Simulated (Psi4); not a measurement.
# HF/3-21G run of C4H4O (SMILES c1ccoc1)

What is the energy change on altering one bond length of C4H4O at HF/3-21G? 

The calculation is run with Psi4 1.11.

1 further run of the same task is left out (set aside as unsound or not needed).

**Experimental background.**

From NIST CCCBDB, for the gas: dipole moment 0.66 D.

The results are compared with them further down.

**1. Starting point**

C4H4O: 9 atoms, total charge 0, spin state singlet. SMILES: `c1ccoc1`. The coordinates come from a PBE0-D4/def2-TZVP relaxation.

Bond lengths: C1–C2 1.427 Å, C2–C3 1.353 Å, C3–O4 1.351 Å, C1–C5 1.353 Å, O4–C5 1.351 Å, C1–H6 1.078 Å, C2–H7 1.078 Å, C3–H8 1.077 Å, C5–H9 1.077 Å. Some angles: C1–C2–C3 106.0°, C2–C1–C5 106.0°, C2–C3–O4 110.5°, C3–O4–C5 107.0°, C1–C5–O4 110.5°, C1–C2–H7 127.6°, C3–C2–H7 126.5°, C2–C1–H6 127.6°, C5–C1–H6 126.5°, C2–C3–H8 133.4°.

**2. Energy and forces at HF/3-21G**

Input file job.json:

```json
{
 "schema_name": "qcschema_input",
 "schema_version": 1,
 "molecule": {
  "schema_name": "qcschema_molecule",
  "schema_version": 2,
  "symbols": ["C", "C", "C", "O", "C", "H", "H", "H", "H"],
  "geometry": [0.53120201, 1.84701831, -0.15873699, 1.54504008, -0.47016386, -1.09528526, -0.00094486, -2.31453656, -0.23168042, -1.89161585, -1.317895, 1.16482718, -1.54447316, 1.21150342, 1.19222821, 1.25402226, 3.72861862, -0.45523502, 3.20176297, -0.7224423, -2.25406532, -0.01247219, -4.33994502, -0.43595982, -2.91509152, 2.29034806, 2.2417821],
  "molecular_charge": 0,
  "molecular_multiplicity": 1,
  "fix_symmetry": "c1",
  "fix_com": true,
  "fix_orientation": true
 },
 "driver": "gradient",
 "model": {
  "method": "hf",
  "basis": "3-21G"
 },
 "keywords": {
  "reference": "rhf",
  "puream": true,
  "e_convergence": 1e-09,
  "d_convergence": 1e-08,
  "scf_type": "pk",
  "scf_properties": ["WIBERG_LOWDIN_INDICES", "LOWDIN_CHARGES", "MULLIKEN_CHARGES"]
 }
}
```

Started as:

```bash
$ psi4 --qcschema job.json -n 1 --memory 1600MB
```

stdout (excerpt; [...] marks lines left out):

```text
[...]
  Running in c1 symmetry.
[...]
  Nuclear repulsion =  161.791644032132041
[...]
  Multiplicity = 1
[...]
  Nalpha       = 18
  Nbeta        = 18
[...]
    Number of basis functions: 53
[...]
   @RHF iter   1:  -227.29763586862811   -3.64905e-01   5.35233e-03 ADIIS/DIIS
[...]
   @RHF iter  11:  -227.34737537055071   -7.98650e-12   6.81670e-09 DIIS
[...]
    Orbital Energies [Eh]
    ---------------------
    Doubly Occupied:
       1A    -20.534118     2A    -11.236298     3A    -11.235872
       4A    -11.177710     5A    -11.177262     6A     -1.481992
       7A     -1.092460     8A     -1.010198     9A     -0.808521
      10A     -0.777149    11A     -0.744371    12A     -0.637534
      13A     -0.606524    14A     -0.580938    15A     -0.565621
      16A     -0.533937    17A     -0.399029    18A     -0.325614
[...]
  @RHF Final Energy:  -227.34737537055071
   => Energetics <=
    Nuclear Repulsion Energy =            161.7916440321320408
    One-Electron Energy =                -628.4277445859730733
    Two-Electron Energy =                 239.2887251832903530
    Total Energy =                       -227.3473753705507079
[...]
 Multipole Moments:
 ------------------------------------------------------------------------------------
     Multipole            Electronic (a.u.)      Nuclear  (a.u.)        Total (a.u.)
 ------------------------------------------------------------------------------------
 L = 1.  Multiply by 2.5417464519 to convert [e a0] to [Debye]
 Dipole X            :         10.7007478          -10.4197609            0.2809870
 Dipole Y            :          8.1361325           -7.9436528            0.1924797
 Dipole Z            :         -6.8262239            6.6542926           -0.1719313
 Magnitude           :                                                    0.3815265
[...]
  Mulliken Charges: (a.u.)
   Center  Symbol    Alpha    Beta     Spin     Total
       1     C     3.16962  3.16962  0.00000 -0.33924
       2     C     3.16964  3.16964  0.00000 -0.33928
       3     C     2.92733  2.92733  0.00000  0.14533
       4     O     4.32437  4.32437  0.00000 -0.64875
       5     C     2.92739  2.92739  0.00000  0.14522
       6     H     0.37517  0.37517  0.00000  0.24965
       7     H     0.37518  0.37518  0.00000  0.24963
       8     H     0.36564  0.36564  0.00000  0.26872
       9     H     0.36564  0.36564  0.00000  0.26872
   Total alpha = 18.00000, Total beta = 18.00000, Total charge =  0.00000
[...]
  -Total Gradient:
     Atom            X                  Y                   Z
    ------   -----------------  -----------------  -----------------
       1        0.009709636120    -0.015706500945    -0.008166424981
       2       -0.005466580682     0.018659563135     0.005603008705
       3       -0.021948335304     0.025870695897     0.017741240901
       4        0.010250167030     0.006937838384    -0.006237890722
       5        0.005588721298    -0.037007919741    -0.007798199091
       6        0.003742622713     0.009855999667    -0.001518700242
       7        0.008676952461    -0.001373033858    -0.006078006957
       8       -0.001712756412    -0.011753790962    -0.000056553290
       9       -0.008840427223     0.004517148425     0.006511525678
[...]
```

The result, in JSON:

```text
{
 "driver": "gradient",
 "model": {
  "method": "hf",
  "basis": "3-21G"
 },
 "success": true,
 "return_result": [0.009709636119700438, -0.015706500944987614, -0.008166424980745074, -0.005466580682226496, 0.018659563134854645, 0.005603008705387512, -0.021948335304199804, 0.02587069589703105, 0.01774124090055374, 0.01025016702950049, 0.006937838383541062, -0.006237890722013362, 0.005588721298487946, -0.03700791974138257, -0.007798199091221612, 0.0037426227127298206, 0.009855999666822879, -0.001518700242258815, 0.00867695246144945, -0.0013730338580423898, -0.0060780069573264095, -0.0017127564123252791, -0.011753790962229616, -5.6553290334021566e-05, -0.00884042722260514, 0.004517148424749068, 0.006511525677795893],
 "properties": {
  "calcinfo_nbasis": 53,
  "calcinfo_nmo": 53,
  "calcinfo_nalpha": 18,
  "calcinfo_nbeta": 18,
  "calcinfo_natom": 9,
  "nuclear_repulsion_energy": 161.79164403213204,
  "return_energy": -227.3473753705507,
  "return_gradient": [0.009709636119700438, -0.015706500944987614, -0.008166424980745074, -0.005466580682226496, 0.018659563134854645, 0.005603008705387512, -0.021948335304199804, 0.02587069589703105, 0.01774124090055374, 0.01025016702950049, 0.006937838383541062, -0.006237890722013362, 0.005588721298487946, -0.03700791974138257, -0.007798199091221612, 0.0037426227127298206, 0.009855999666822879, -0.001518700242258815, 0.00867695246144945, -0.0013730338580423898, -0.0060780069573264095, -0.0017127564123252791, -0.011753790962229616, -5.6553290334021566e-05, -0.00884042722260514, 0.004517148424749068, 0.006511525677795893],
  "scf_one_electron_energy": -628.4277445859731,
  "scf_two_electron_energy": 239.28872518329035,
  "scf_dipole_moment": [0.2809869886866636, 0.19247969261284226, -0.17193127102081718],
  "scf_total_energy": -227.3473753705507,
  "scf_total_gradient": [0.009709636119700438, -0.015706500944987614, -0.008166424980745074, -0.005466580682226496, 0.018659563134854645, 0.005603008705387512, -0.021948335304199804, 0.02587069589703105, 0.01774124090055374, 0.01025016702950049, 0.006937838383541062, -0.006237890722013362, 0.005588721298487946, -0.03700791974138257, -0.007798199091221612, 0.0037426227127298206, 0.009855999666822879, -0.001518700242258815, 0.00867695246144945, -0.0013730338580423898, -0.0060780069573264095, -0.0017127564123252791, -0.011753790962229616, -5.6553290334021566e-05, -0.00884042722260514, 0.004517148424749068, 0.006511525677795893],
  "scf_iterations": 11
 }
}
```

It took 2.6 s on 1 thread of Intel Xeon Platinum 8259CL at 2.50GHz (Skylake/Cascade Lake), shared host; peak memory 0.19 GiB.

**3. The distorted shape, same level**

Input file c4h4o.in:

```
memory 1600 MB

molecule geom {
  C      1.21655277     1.30756387    -0.68354606
  C      2.23039083    -1.00961831    -1.62009433
  C      0.68440589    -2.85399101    -0.75648949
  O     -1.20626510    -1.85734945     0.64001811
  C     -0.85912241     0.67204897     0.66741914
  H      1.93937301     3.18916417    -0.98004409
  H      3.88711373    -1.26189675    -2.77887439
  H      0.67287856    -4.87939947    -0.96076889
  H     -2.91509152     2.29034806     2.24178210
  units au
  symmetry c1
  no_reorient
  no_com
}

set {
  basis 3-21G
  puream true
  e_convergence 1e-09
  d_convergence 1e-08
  scf_type pk
}

energy_value = gradient("hf")
```

Started as:

```bash
$ psi4 -n 1 c4h4o.in c4h4o.out
```

c4h4o.out (excerpt; [...] marks lines left out):

```text
[...]
  Running in c1 symmetry.
[...]
  Nuclear repulsion =  159.854791431105269
[...]
  Multiplicity = 1
[...]
  Nalpha       = 18
  Nbeta        = 18
[...]
    Number of basis functions: 53
[...]
   @RHF iter   1:  -227.19532970628180   -5.09431e-01   5.65324e-03 DIIS/ADIIS
[...]
   @RHF iter  13:  -227.25227480932233   -3.46745e-12   9.67277e-09 DIIS
[...]
  @RHF Final Energy:  -227.25227480932233
   => Energetics <=
    Nuclear Repulsion Energy =            159.8547914311052693
    One-Electron Energy =                -624.4396893107639244
    Two-Electron Energy =                 237.3326230703363535
    Total Energy =                       -227.2522748093223299
[...]
 Multipole Moments:
 ------------------------------------------------------------------------------------
     Multipole            Electronic (a.u.)      Nuclear  (a.u.)        Total (a.u.)
 ------------------------------------------------------------------------------------
 L = 1.  Multiply by 2.5417464519 to convert [e a0] to [Debye]
 Dipole X            :        -13.2455010           13.5675155            0.3220144
 Dipole Y            :         26.9798958          -26.8245585            0.1553373
 Dipole Z            :         11.5102039          -11.7140248           -0.2038210
 Magnitude           :                                                    0.4115409
[...]
  -Total Gradient:
     Atom            X                  Y                   Z
    ------   -----------------  -----------------  -----------------
       1        0.009249674512    -0.025434777579    -0.008878466981
       2       -0.003724954533     0.020478937593     0.004605607762
       3       -0.025835064064     0.026843505194     0.020499845209
       4        0.018698744592    -0.001371697984    -0.012885452330
       5        0.068929780685    -0.078161909441    -0.055380091848
       6        0.004263846188     0.010507437106    -0.001806783280
       7        0.008737347586    -0.001862750783    -0.006170274160
       8       -0.001352935957    -0.011903275265    -0.000317462759
       9       -0.078966439009     0.060904531158     0.060333078387
[...]
```

Run time: 2.6 s. Hardware: 1 thread of Intel Xeon Platinum 8259CL at 2.50GHz (Skylake/Cascade Lake), shared host; peak memory 0.19 GiB.

**4. Outcome**

Level: HF/3-21G.

```
                                                         quantity          value
                                        first shape: total energy  -227.34738 Eh
                                       first shape: dipole moment         0.97 D
                                         first shape: HOMO energy       -8.86 eV
                                         first shape: LUMO energy        4.71 eV
                                       first shape: HOMO–LUMO gap       13.58 eV
                            first shape: largest force on an atom     1.969 eV/Å
                                    distorted shape: total energy  -227.25227 Eh
                                   distorted shape: dipole moment         1.05 D
                                     distorted shape: HOMO energy       -8.95 eV
                                     distorted shape: LUMO energy        3.92 eV
                                   distorted shape: HOMO–LUMO gap       12.87 eV
                        distorted shape: largest force on an atom     6.069 eV/Å
energy change with the C5–H9 bond stretched from 1.077 to 1.616 Å       2.588 eV
```

In words: With the C5–H9 bond stretched from 1.077 to 1.616 Å the energy rises by 2.59 eV (250 kJ/mol). The first shape isn't relaxed at this level, so the change isn't measured from a minimum. The largest force (first shape) is 1.97 eV/Å: the shape isn't a stationary point for this species at this level. Mulliken charges (first shape) run from -0.65 on O4 to +0.27 on H8; they depend strongly on the basis. Experiment gives 0.66 D for the dipole moment (NIST CCCBDB), so the computed value is 0.31 D (47 %) too high.
